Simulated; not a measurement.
# C₂H₅NS: a spread of methods and bases

How do the results and run time of C₂H₅NS respond when the settings are drawn wide?

Program: an electronic-structure code, Gaussian basis. Level of theory: the settings change from run to run. These are calculated values, not measurements.

## 1. The relaxed structure

The geometry comes from an earlier relaxation with PBE0-D4 in a triple-zeta def2 set; it is a stationary point, not always the lowest conformer.

SMILES `CC(N)=S`, 9 atoms, charge 0, spin multiplicity 1.

Atoms are counted from 1 here; the program's logs count them from 0.

Bond lengths: C1–C2 1.500 Å, C1–H5 1.086 Å, C1–H6 1.095 Å, C1–H7 1.094 Å, C2–N3 1.340 Å, C2–S4 1.643 Å, N3–H8 1.006 Å, N3–H9 1.005 Å. Angles: C2–C1–H5 110.2°, C2–C1–H6 109.6°, C2–C1–H7 111.0°, H5–C1–H6 108.7°, H5–C1–H7 109.5°, H6–C1–H7 107.8°, C1–C2–N3 114.4°, C1–C2–S4 123.2°, N3–C2–S4 122.4°, C2–N3–H8 119.0°, C2–N3–H9 121.8°, H8–N3–H9 119.2°.

As a file:

| atom | x (Å) | y (Å) | z (Å) |
| --- | --- | --- | --- |
| C1 | -0.6199 | 0.8531 | -0.2822 |
| C2 | 0.1134 | -0.4530 | -0.3589 |
| N3 | 0.8118 | -0.7610 | 0.7422 |
| S4 | 0.0551 | -1.4413 | -1.6701 |
| H5 | -1.0263 | 1.1123 | -1.2550 |
| H6 | -1.4445 | 0.7702 | 0.4329 |
| H7 | 0.0416 | 1.6541 | 0.0622 |
| H8 | 1.3150 | -1.6313 | 0.7722 |
| H9 | 0.8423 | -0.1493 | 1.5395 |

## 2. SPW92/x2c-TZVPPall

Set apart from the defaults: atoms shaken by 0.08 Å, a grid of angular degree 11.

in.yaml reads:

```yaml
crystal:
  periodic: [false, false, false]
  atoms:
    - {symbol: C, position_ang: [-0.613944, 0.963908, -0.263674]}
    - {symbol: C, position_ang: [0.161988, -0.399139, -0.349379]}
    - {symbol: N, position_ang: [0.821272, -0.695436, 0.711936]}
    - {symbol: S, position_ang: [0.069925, -1.372021, -1.619111]}
    - {symbol: H, position_ang: [-1.053990, 1.075277, -1.285977]}
    - {symbol: H, position_ang: [-1.476342, 0.624159, 0.608992]}
    - {symbol: H, position_ang: [0.018320, 1.680897, -0.047090]}
    - {symbol: H, position_ang: [1.282390, -1.569407, 1.066200]}
    - {symbol: H, position_ang: [0.860410, -0.159660, 1.508369]}
basis:
  gaussian: {orbitals: x2c-TZVPPall, final_grid: {core_spheres: 5, valence_spheres: 4, degree: 11}}
hamiltonian: {xc: {name: SPW92}}
```

Command:

```bash
$ dft run in.yaml --threads 2 --pin off --events-out ev --progress --plain --max-ram 4352MiB
```

The program printed:

```text
Functional definition: SPW92
  name "SPW92"
  cite "Dirac, Proc. Camb. Phil. Soc. 26, 376 (1930) doi:10.1017/S0305004100016108"
  cite "Slater, Phys. Rev. 81, 385 (1951) doi:10.1103/PhysRev.81.385"
  cite "Perdew & Wang, Phys. Rev. B 45, 13244 (1992) doi:10.1103/PhysRevB.45.13244"
  exchange = slater_x
  correlation = pw_c
1102 factors; their error is unknown
mean field evaluation 1: about -14425.2376 eV, gradient 9.1e1 eV
mean field evaluation 2: about -14369.8023 eV, gradient 1.7e2 eV
mean field evaluation 4: about -14441.2382 eV, gradient 2.6e1 eV
mean field evaluation 8: about -14443.0171 eV, gradient 1.6e0 eV
mean field evaluation 16: about -14442.9972 eV, gradient 1.2e-3 eV
mean field -14442.99717658 eV, -530.7703564241 hartree, gradient 4.8e-5 eV, S^2 0.000000; 0 other end points of the search recorded, 0 dependent functions left out
reference -14442.99718766 eV, -530.7703568314 hartree; 20, 20 occupied and 185, 185 virtual orbitals, 1102 factors
Total energy: -14442.99718766 eV, -530.7703568314 hartree
Relativity: scalar
```

Wall time 0.8 s (2 threads of Arm Neoverse V2, shared host).

## 3. r2SCAN50/6-31++G**

This run has charge +1, multiplicity 2, the search for lower states set to off.

in.yaml reads:

```yaml
crystal:
  periodic: [false, false, false]
  atoms:
    - {symbol: C, position_ang: [-0.619852, 0.853058, -0.282178]}
    - {symbol: C, position_ang: [0.113377, -0.453010, -0.358867]}
    - {symbol: N, position_ang: [0.811829, -0.761013, 0.742239]}
    - {symbol: S, position_ang: [0.055107, -1.441254, -1.670138]}
    - {symbol: H, position_ang: [-1.026331, 1.112328, -1.254997]}
    - {symbol: H, position_ang: [-1.444521, 0.770238, 0.432921]}
    - {symbol: H, position_ang: [0.041585, 1.654076, 0.062209]}
    - {symbol: H, position_ang: [1.315002, -1.631289, 0.772153]}
    - {symbol: H, position_ang: [0.842302, -0.149333, 1.539459]}
basis:
  gaussian: {orbitals: "6-31++G**"}
total_charge: 1
magnetization: {spin_polarized: true, initial_magnetization: 1}
hamiltonian: {xc: {name: r2SCAN50}}
scf: {lower_state_search: off}
```

The command is unchanged.

The program printed, shortened:

```text
Functional definition: r2SCAN50
  name "r2SCAN50"
  cite "Bursch, Neugebauer, Ehlert & Grimme, J. Chem. Phys. 156, 134105 (2022) doi:10.1063/5.0086040"
  cite "Furness, Kaplan, Ning, Perdew & Sun, J. Phys. Chem. Lett. 11, 8208 (2020) doi:10.1021/acs.jpclett.0c02405"
  cite "Furness, Kaplan, Ning, Perdew & Sun, J. Phys. Chem. Lett. 11, 9248 (2020) doi:10.1021/acs.jpclett.0c03077"
  parent r2scan
[...]
1239 factors; their error is unknown
[...]
mean field -14468.76468062 eV, -531.7172947320 hartree, gradient 5.7e-6 eV, S^2 0.758835; 0 other end points of the search recorded, 0 dependent functions left out
reference -14468.76469541 eV, -531.7172952755 hartree; 20, 19 occupied and 90, 91 virtual orbitals, 1239 factors
Total energy: -14468.76469541 eV, -531.7172952755 hartree
Checks for a lower state left out: stability, starts, cluster_reference, orbital_swaps, neighbouring_geometries, increment
```

It took 4.2 s on 2 threads of Arm Neoverse V2, shared host.

⟨S²⟩ 0.759.

## 4. SPW92/pcseg-2

in.yaml: that of step 3 with these lines changed.

```diff
@@ -13,6 +13,4 @@
 basis:
-  gaussian: {orbitals: "6-31++G**"}
-total_charge: 1
-magnetization: {spin_polarized: true, initial_magnetization: 1}
-hamiltonian: {xc: {name: r2SCAN50}}
-scf: {lower_state_search: off}
+  gaussian: {orbitals: pcseg-2}
+hamiltonian: {xc: {name: SPW92}}
+output: {forces: true}
```

The command is unchanged.

The program printed, shortened:

```text
Functional definition: SPW92
  name "SPW92"
  cite "Dirac, Proc. Camb. Phil. Soc. 26, 376 (1930) doi:10.1017/S0305004100016108"
  cite "Slater, Phys. Rev. 81, 385 (1951) doi:10.1103/PhysRev.81.385"
  cite "Perdew & Wang, Phys. Rev. B 45, 13244 (1992) doi:10.1103/PhysRevB.45.13244"
[...]
982 factors; their error is unknown
[...]
mean field -14413.67032082 eV, -529.6926143537 hartree, gradient 1.6e-5 eV, S^2 0.000000; 0 other end points of the search recorded, 0 dependent functions left out
[...]
reference -14413.67036051 eV, -529.6926158122 hartree; 20, 20 occupied and 174, 174 virtual orbitals, 982 factors
Total energy: -14413.67036051 eV, -529.6926158122 hartree
Atom 0 at    -0.619852     0.853058    -0.282178 Å, force     0.318304    -0.530146     0.021019 eV/Å
Atom 1 at     0.113377    -0.453010    -0.358867 Å, force    -0.141419     0.231773    -0.024129 eV/Å
Atom 2 at     0.811829    -0.761013     0.742239 Å, force    -0.276269     0.160087    -0.401467 eV/Å
Atom 3 at     0.055107    -1.441254    -1.670138 Å, force     0.002711     0.003402     0.011478 eV/Å
Atom 4 at    -1.026331     1.112328    -1.254997 Å, force    -0.120942     0.065830    -0.297516 eV/Å
Atom 5 at    -1.444521     0.770238     0.432921 Å, force    -0.228421    -0.012826     0.189744 eV/Å
Atom 6 at     0.041585     1.654076     0.062209 Å, force     0.179710     0.220158     0.100273 eV/Å
Atom 7 at     1.315002    -1.631289     0.772153 Å, force     0.261939    -0.482168    -0.015585 eV/Å
Atom 8 at     0.842302    -0.149333     1.539459 Å, force     0.004388     0.343891     0.416182 eV/Å
Dipole moment:     0.139009     0.413933     0.819941 e Å
```

It took 1.4 s on 2 threads of Arm Neoverse V2, shared host.

Largest force 0.619 eV/Å, dipole 4.46 D.

## 5. B2PLYP/pcseg-2

Set apart from the defaults: atoms shaken by 0.08 Å, the search for lower states set to off.

in.yaml reads:

```yaml
crystal:
  periodic: [false, false, false]
  atoms:
    - {symbol: C, position_ang: [-0.558711, 0.898766, -0.213396]}
    - {symbol: C, position_ang: [0.144654, -0.451520, -0.216279]}
    - {symbol: N, position_ang: [0.710258, -0.895539, 0.648294]}
    - {symbol: S, position_ang: [0.097945, -1.464975, -1.582257]}
    - {symbol: H, position_ang: [-1.021497, 1.076089, -1.220000]}
    - {symbol: H, position_ang: [-1.491083, 0.738793, 0.443692]}
    - {symbol: H, position_ang: [0.077621, 1.568341, -0.079831]}
    - {symbol: H, position_ang: [1.231877, -1.684496, 0.773982]}
    - {symbol: H, position_ang: [0.923919, -0.186002, 1.501169]}
basis:
  gaussian: {orbitals: pcseg-2}
hamiltonian: {xc: {name: B2PLYP}}
scf: {lower_state_search: off}
output: {forces: true}
```

The command is unchanged.

The program printed, shortened:

```text
Functional definition: B2PLYP
  name "B2PLYP"
  cite "Grimme, J. Chem. Phys. 124, 034108 (2006) doi:10.1063/1.2148954"
  cite "Becke, Phys. Rev. A 38, 3098 (1988) doi:10.1103/PhysRevA.38.3098"
  cite "Lee, Yang & Parr, Phys. Rev. B 37, 785 (1988) doi:10.1103/PhysRevB.37.785"
[...]
1139 factors; integrals over basis functions are off by at most 1.1e-3 eV
[...]
mean field -14466.76922023 eV, -531.6439629150 hartree, gradient 5.4e-6 eV, S^2 0.000000; 0 other end points of the search recorded, 0 dependent functions left out
8 core orbitals not correlated: weight in the atoms' cores, before any rotation towards them, 1.000 or more for the frozen orbitals, at most 0.000 for the correlated occupied ones
reference -14466.76938251 eV, -531.6439688788 hartree; 12, 12 occupied and 174, 174 virtual orbitals, 1139 factors
second order -23.05562990 eV of doubles, -0.00000000 eV of singles
[...]
Atom 0 at    -0.558711     0.898766    -0.213396 Å, force    -7.129314    -7.014966    -2.026363 eV/Å
Atom 1 at     0.144654    -0.451520    -0.216279 Å, force    -9.298295     4.889589   -16.621248 eV/Å
Atom 2 at     0.710258    -0.895539     0.648294 Å, force     8.933626    -0.195694    19.234681 eV/Å
Atom 3 at     0.097945    -1.464975    -1.582257 Å, force    -0.546219     0.220378    -0.891477 eV/Å
Atom 4 at    -1.021497     1.076089    -1.220000 Å, force     0.703832    -0.415865     0.901658 eV/Å
Atom 5 at    -1.491083     0.738793     0.443692 Å, force     1.779409     0.980458    -0.342480 eV/Å
Atom 6 at     0.077621     1.568341    -0.079831 Å, force     5.052469     6.271153     2.172262 eV/Å
Atom 7 at     1.231877    -1.684496     0.773982 Å, force     1.144191    -2.616897    -0.574430 eV/Å
Atom 8 at     0.923919    -0.186002     1.501169 Å, force    -0.639699    -2.118157    -1.852603 eV/Å
Dipole moment:     0.237142     0.510876     1.056715 e Å
Checks for a lower state left out: starts, cluster_reference, orbital_swaps, neighbouring_geometries, increment
```

It took 12 s on 2 threads of Arm Neoverse V2, shared host; peak memory 0.6 GiB.

Largest force 21.209 eV/Å, dipole 5.75 D.

## 6. PBE/x2c-TZVPPall

This run has multiplicity 3, a point charge of 0.50 e beside it, D3(BJ) with three-body dispersion.

in.yaml reads:

```yaml
crystal:
  periodic: [false, false, false]
  atoms:
    - {symbol: C, position_ang: [-0.619852, 0.853058, -0.282178]}
    - {symbol: C, position_ang: [0.113377, -0.453010, -0.358867]}
    - {symbol: N, position_ang: [0.811829, -0.761013, 0.742239]}
    - {symbol: S, position_ang: [0.055107, -1.441254, -1.670138]}
    - {symbol: H, position_ang: [-1.026331, 1.112328, -1.254997]}
    - {symbol: H, position_ang: [-1.444521, 0.770238, 0.432921]}
    - {symbol: H, position_ang: [0.041585, 1.654076, 0.062209]}
    - {symbol: H, position_ang: [1.315002, -1.631289, 0.772153]}
    - {symbol: H, position_ang: [0.842302, -0.149333, 1.539459]}
basis:
  gaussian: {orbitals: x2c-TZVPPall, point_charges: [{charge: 0.50, position_ang: [5.817, -0.976, 0.208]}]}
magnetization: {spin_polarized: true, initial_magnetization: 2}
hamiltonian: {xc: {name: PBE}, dispersion: d3bjatm}
output: {forces: true}
```

Same command.

The program printed, shortened:

```text
Functional definition: PBE
  name "PBE"
  cite "Perdew, Burke & Ernzerhof, Phys. Rev. Lett. 77, 3865 (1996) doi:10.1103/PhysRevLett.77.3865"
  parent pbe
[...]
1102 factors; their error is unknown
[...]
mean field -14501.74846159 eV, -532.9294263254 hartree, gradient 9.1e-6 eV, S^2 2.005097; 5 other end points of the search recorded, 0 dependent functions left out
[...]
reference -14501.74849847 eV, -532.9294276807 hartree; 21, 19 occupied and 184, 186 virtual orbitals, 1102 factors
Total energy: -14501.93392854 eV, -532.9362421101 hartree
Relativity: scalar
Atom 0 at    -0.619852     0.853058    -0.282178 Å, force    -0.007537    -0.738046    -0.390744 eV/Å
Atom 1 at     0.113377    -0.453010    -0.358867 Å, force    -1.190707     2.725915     0.100224 eV/Å
Atom 2 at     0.811829    -0.761013     0.742239 Å, force     1.662128    -1.195453     1.850483 eV/Å
Atom 3 at     0.055107    -1.441254    -1.670138 Å, force    -0.167554    -1.446677    -2.019699 eV/Å
Atom 4 at    -1.026331     1.112328    -1.254997 Å, force    -0.218370     0.299529    -0.243008 eV/Å
Atom 5 at    -1.444521     0.770238     0.432921 Å, force    -0.418003     0.113463     0.216584 eV/Å
Atom 6 at     0.041585     1.654076     0.062209 Å, force     0.275662     0.303557     0.002315 eV/Å
Atom 7 at     1.315002    -1.631289     0.772153 Å, force     0.127773    -0.100863     0.370887 eV/Å
Atom 8 at     0.842302    -0.149333     1.539459 Å, force    -0.059007     0.028957     0.133849 eV/Å
Dipole moment:     0.032769     0.111009     0.356063 e Å
```

It took 13 s on 2 threads of Arm Neoverse V2, shared host; peak memory 0.55 GiB.

Largest force 2.976 eV/Å, dipole 1.80 D, ⟨S²⟩ 2.005.

(Continued in part 2 of 2.)
